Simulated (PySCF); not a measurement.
**Working out the ionisation energy of Si**

Si [Ne] 3s2 3p2 (3P) → Si⁺ [Ne] 3s2 3p1 (2P). All numbers are calculated (PySCF 2.14, the spin-free X2C one-electron Hamiltonian (Gaussian nucleus), in aug-cc-pCVTZ-DK (8s7p5d3f, 75 functions)). Frozen: nothing. Energies in hartree (1 hartree = 27.21139 eV):

| part | Si (lower) | Si⁺ (upper) |
| --- | --- | --- |
| UHF | -289.459292 | -289.178982 |
| CCSD correlation | -0.395503 | -0.379360 |
| (T) | -0.005440 | -0.004108 |

**Question.** What does Hartree-Fock give?

**Answer.** (-289.178982) − (-289.459292) = 0.280310 hartree = 7.628 eV.

**Question.** What do CCSD and CCSD(T) give?

**Answer.** The CCSD correlation energies differ by 0.016143 hartree = 0.439 eV and the triples by 0.001332 hartree = 0.036 eV, so CCSD gives 8.067 eV and CCSD(T) 8.103 eV.

Measured between the centres of the two terms (NIST): 8.157 eV, so CCSD(T) (all electrons) is off by -0.054 eV.

What remains against the reference includes basis incompleteness and higher excitations.
